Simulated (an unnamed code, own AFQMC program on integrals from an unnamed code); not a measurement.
# NO (doublet): AFQMC on the coupled-cluster ladder at distance N1–O2 = 1.242 Å, cc-pVDZ, part 2 of 2

unnamed code, Gaussian basis, and an in-house AFQMC program on its integrals; all values are calculated; cc-pVDZ, frozen cores. Earlier steps stand in the parts before.

**13. CCSDT(Q) on ROHF**

in.yaml

```yaml
crystal:
  periodic: [false, false, false]
  atoms:
    - {symbol: N, position_ang: [0.000000, 0.000000, 0.000000]}
    - {symbol: O, position_ang: [0.000000, 0.000000, 1.242000]}
basis:
  gaussian: {orbitals: cc-pVDZ}
magnetization: {spin_polarized: false, initial_magnetization: 1}
correlation: {method: ccsdt_q, electrons: outside_noble_gas}
```

The run is started by

```console
dft run in.yaml --threads 1 --pin off --events-out ev --progress --plain --max-ram 1382MiB
```

Output, shortened:

```text
Functional definition: HF
  name "HF"
  cite "Fock, Z. Phys. 61, 126 (1930) doi:10.1007/BF01340294"
  parent pbe
[...]
460 factors; integrals over basis functions are off by at most 2.5e-7 eV
[...]
mean field -3516.42157657 eV, -129.2261094229 hartree, gradient 5.5e-6 eV, S^2 0.750000; 2 other end points of the search recorded, 0 dependent functions left out
[...]
2 core orbitals not correlated: weight in the atoms' cores, before any rotation towards them, 1.000 or more for the frozen orbitals, at most 0.000 for the correlated occupied ones
reference -3516.42157657 eV, -129.2261094229 hartree; 6, 5 occupied and 20, 21 virtual orbitals, 460 factors
second order -9.38448508 eV of doubles, -0.11403017 eV of singles
cycle   1  -8.88799522 eV  change    6.1e-1 eV  update   1.4e-1
[...]
cycle  19  -9.90147812 eV  change    9.8e-7 eV  update   3.9e-7
perturbative correction -0.05187893 eV, -0.0019065156 hartree
Total energy: -3526.37493363 eV, -129.5918885481 hartree
```

It took 8.5 s on 1 thread of Arm Neoverse V1, shared host.

From the report: correlation -9.9534 eV; T1 0.030; largest double amplitude 0.16.

**14. Phaseless AFQMC, CISD trial on ROHF**

It reads the integrals that the CCSD(T) run on this determinant wrote.

The run is started by

```console
afqmc ham --method phaseless --trial cisd --walkers 60 --populations 1 --least-time 40 --time-step 0.005 --steps-per-block 50 --equilibration-blocks 28 --max-blocks 300 --target-error 0.0004 --factor-cut 1e-05 --start spin_pure --seed 1050 --release-times 0.24,0.51,0.99,1.62,2.4 --release-step 0.03 --release-every 4 --taylor-order 6
```

Output:

```text
orbitals 26  electrons 6 5  factors 185 of 267
reference energy -129.22610788 Eh
CCSD correlation -0.34873414 Eh in 12 cycles, weight of the determinant in the CISD state 0.8744
energy of the start -129.574842 Eh
 block  time / (1/Eh)  mean weight  energy / Eh
     1     0.250  1.0015  -129.573288
     2     0.500  1.0015  -129.575804
     3     0.750  1.0036  -129.581931
     4     1.000  0.9955  -129.582319
     5     1.250  0.9994  -129.589917
     6     1.500  1.0002  -129.593269
     7     1.750  1.0060  -129.601894
     8     2.000  1.0006  -129.596391
     9     2.250  0.9965  -129.587918
    10     2.500  1.0018  -129.578202
    17     4.250  0.9969  -129.609448
    25     6.250  0.9992  -129.587723
    33     8.250  1.0002  -129.582661
    41    10.250  0.9989  -129.594640
    49    12.250  0.9983  -129.608183
    57    14.250  1.0031  -129.597114
    65    16.250  0.9996  -129.597775
    73    18.250  1.0012  -129.598178
    81    20.250  0.9987  -129.591450
    89    22.250  1.0007  -129.579820
    97    24.250  0.9983  -129.583869
   105    26.250  1.0019  -129.588467
   113    28.250  0.9971  -129.586835
   121    30.250  0.9997  -129.611960
   129    32.250  1.0001  -129.575796
   137    34.250  0.9972  -129.605065
   145    36.250  1.0010  -129.591394
   153    38.250  1.0003  -129.595527
   161    40.250  1.0000  -129.581302
   169    42.250  0.9973  -129.584224
   177    44.250  0.9971  -129.586969
   185    46.250  1.0022  -129.585790
   193    48.250  1.0003  -129.592937
   201    50.250  1.0021  -129.595447
   209    52.250  1.0019  -129.598796
   217    54.250  1.0013  -129.602002
   225    56.250  0.9996  -129.587882
   233    58.250  0.9986  -129.586032
   241    60.250  1.0021  -129.577593
   249    62.250  0.9958  -129.577748
   257    64.250  0.9988  -129.590323
   265    66.250  0.9984  -129.580861
   273    68.250  0.9988  -129.601785
   281    70.250  0.9981  -129.595044
   289    72.250  1.0019  -129.581847
   297    74.250  1.0000  -129.591302
   305    76.250  0.9991  -129.599274
   313    78.250  0.9984  -129.584977
   321    80.250  1.0020  -129.583613
blocks merged  error / Eh  count
     1  0.000651  300
     2  0.000795  150
     4  0.000916  75
     8  0.000982  37
    16  0.001097  18
    32  0.000759  9
released: time / (1/Eh)  energy / Eh  error  mean overlap
  0.24  -129.590185  0.000881  0.9981
  0.51  -129.590791  0.000817  0.9978
  0.99  -129.591730  0.000956  0.9895
  1.62  -129.591999  0.001123  0.9721
  2.40  -129.591347  0.001280  0.9769
energy -129.590845 +/- 0.001097 Eh
```

Energy -3526.3465 ± 0.0298 eV. Caveats: constraint bias not in the error; error above the target.

**15. Free-projection AFQMC, CISD trial on ROHF**

It reads the integrals that the CCSD(T) run on this determinant wrote.

The run is started by

```console
afqmc ham --method free --trial cisd --walkers 60 --time-step 0.03 --max-blocks 80 --target-error 0.0004 --factor-cut 1e-05 --seed 8213 --times 0,0.21,0.42,0.81,1.2,1.8,2.4,3 --taylor-order 8
```

Output:

```text
orbitals 26  electrons 6 5  factors 185 of 267
reference energy -129.22610788 Eh
CCSD correlation -0.34873414 Eh in 12 cycles, weight of the determinant in the CISD state 0.8744
repeat  energy at the last time / Eh  error
    10  -129.603285  0.005323
    20  -129.600918  0.003262
    30  -129.597731  0.002663
    40  -129.596801  0.002275
    50  -129.595930  0.002008
    60  -129.595046  0.001728
    70  -129.594750  0.001529
    80  -129.594420  0.001373
time / (1/Eh)  energy / Eh  error  mean overlap
  0.00  -129.575437  0.000413  1.1450
  0.21  -129.585108  0.000562  1.1417
  0.42  -129.587329  0.000619  1.1556
  0.81  -129.590146  0.000682  1.1660
  1.20  -129.590891  0.000810  1.1735
  1.80  -129.593683  0.001029  1.1623
  2.40  -129.593039  0.001129  1.1475
  3.00  -129.594420  0.001373  1.1456
energy -129.594420 +/- 0.001373 Eh
```

Hardware: 1 thread of Arm Neoverse V1, shared host.

Energy -3526.4438 ± 0.0373 eV. The run doesn't count as converged. Caveats: remainder of the start not in the error; error above the target.

**16. All levels side by side**

On the UHF determinant, counted from CCSDT(Q) (a yardstick, not exact):

```csv
level,energy (eV),from CCSDT(Q) (kJ/mol),statistical error (kJ/mol)
HF,-3516.6151,+942.6,
MP2,-3525.1358,+120.5,
CCSD,-3525.9089,+45.9,
CCSD(T),-3526.2800,+10.1,
CCSDT(Q),-3526.3849,0.0,
"Phaseless AFQMC, CISD trial, step 0.005, 60 walkers",-3526.3547,+2.9,3.1
"Phaseless AFQMC, single-determinant trial, step 0.005, 120 walkers",-3526.1793,+19.8,8.0
```

On the ROHF determinant, counted from CCSDT(Q) (a yardstick, not exact):

```csv
level,energy (eV),from CCSDT(Q) (kJ/mol),statistical error (kJ/mol)
HF,-3516.4215,+960.4,
MP2,-3525.9200,+43.9,
CCSD,-3525.9111,+44.8,
CCSD(T),-3526.3094,+6.3,
CCSDT(Q),-3526.3749,0.0,
"Phaseless AFQMC, CISD trial, step 0.005, 60 walkers",-3526.3465,+2.7,2.9
```

The functionals' totals stand on their own zeros and serve differences with other points: PBE -3531.005 eV; r2SCAN -3532.757 eV; PBE0 -3530.628 eV; B3LYP -3534.442 eV; wB97M-V -3533.561 eV; B2PLYP -3531.703 eV.

**17. What came out**

The summary covers parts 1 to 2.

| quantity | value |
| --- | --- |
| CCSD(T) on UHF from CCSDT(Q) | +10.1 kJ/mol |
| Phaseless AFQMC, CISD trial on UHF from CCSDT(Q) | +2.9 ± 3.1 kJ/mol |
| Phaseless AFQMC, single-determinant trial on UHF from CCSDT(Q) | +19.8 ± 8.0 kJ/mol |
| CCSD(T) on ROHF from CCSDT(Q) | +6.3 kJ/mol |
| Phaseless AFQMC, CISD trial on ROHF from CCSDT(Q) | +2.7 ± 2.9 kJ/mol |

In words: On UHF the phaseless walk with the CISD trial lies +2.9 kJ/mol from CCSDT(Q), within three error bars. On ROHF the phaseless walk with the CISD trial lies +2.7 kJ/mol from CCSDT(Q), within three error bars. Error bars are statistical and leave out the constraint, the time step and what remains of the start.
